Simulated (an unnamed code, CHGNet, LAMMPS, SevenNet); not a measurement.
**Corundum (α-Al2O3), elastic constant C12**

Reference value: 163 GPa (measured, temperature not stated, not corrected to a static lattice; as tabulated in Oses et al. (2018), arXiv:1811.08464).

```json
[
 {"level (code)": "ionic model lewis1985b (shell model, LAMMPS)", "value (GPa)": "269", "cell (Å³/atom)": "7.99"},
 {"level (code)": "ionic model lewis1985c (shell model, LAMMPS)", "value (GPa)": "304", "cell (Å³/atom)": "8.50"},
 {"level (code)": "CHGNet-r²SCAN", "value (GPa)": "176", "cell (Å³/atom)": "8.47"},
 {"level (code)": "SevenNet-l3i5", "value (GPa)": "150", "cell (Å³/atom)": "8.75"},
 {"level (code)": "LDA (unnamed code)", "value (GPa)": "165", "cell (Å³/atom)": "8.32"},
 {"level (code)": "PBE (unnamed code)", "value (GPa)": "149", "cell (Å³/atom)": "8.76"},
 {"level (code)": "PBEsol (unnamed code)", "value (GPa)": "[?]", "cell (Å³/atom)": "8.56"},
 {"level (code)": "r²SCAN (unnamed code)", "value (GPa)": "163", "cell (Å³/atom)": "8.49"},
 {"level (code)": "HSE06 (unnamed code)", "value (GPa)": "166", "cell (Å³/atom)": "8.46"}
]
```

Task: Fill in the missing entries.

Result: 
- PBEsol (unnamed code), value (GPa): 156

Differences against the reference: ionic model lewis1985b +65 %, ionic model lewis1985c +87 %, CHGNet-r²SCAN +8.0 %, SevenNet-l3i5 -8.0 %, LDA +1.2 %, PBE -8.6 %, PBEsol -4.3 %, r²SCAN 0.0 %, HSE06 +1.8 %.

The reference's temperature isn't stated, so close values are not ranked against it. Off by more than 25 %, or 35 % on the side where a correction would as a rule narrow the miss (bounds picked here): ionic model lewis1985c (+87 %), ionic model lewis1985b (+65 %).

The reference isn't brought to a static lattice, while the calculations are for one, so the differences are not the levels' errors alone.  Each level is taken at its own relaxed cell. Cutoffs differ between the levels. The unnamed code's density-functional and Hartree–Fock values are scalar-relativistic unless marked +SOC, with PAW data made under PBE.

Empirical potentials (ionic model lewis1985b, ionic model lewis1985c) are fitted to chosen data: where that held the value shown, agreement is built in, and what lay outside the fit can be far off. Machine-learned potentials (CHGNet-r²SCAN, SevenNet-l3i5) are trained on DFT data: a solid inside that data is no test of them. CHGNet-r²SCAN gives C11 = 411 and C22 = 401 GPa, which symmetry makes equal in corundum, so its C12 carries numerical scatter too and its +8.0 % is rough.

Differences are worked out from the printed values.
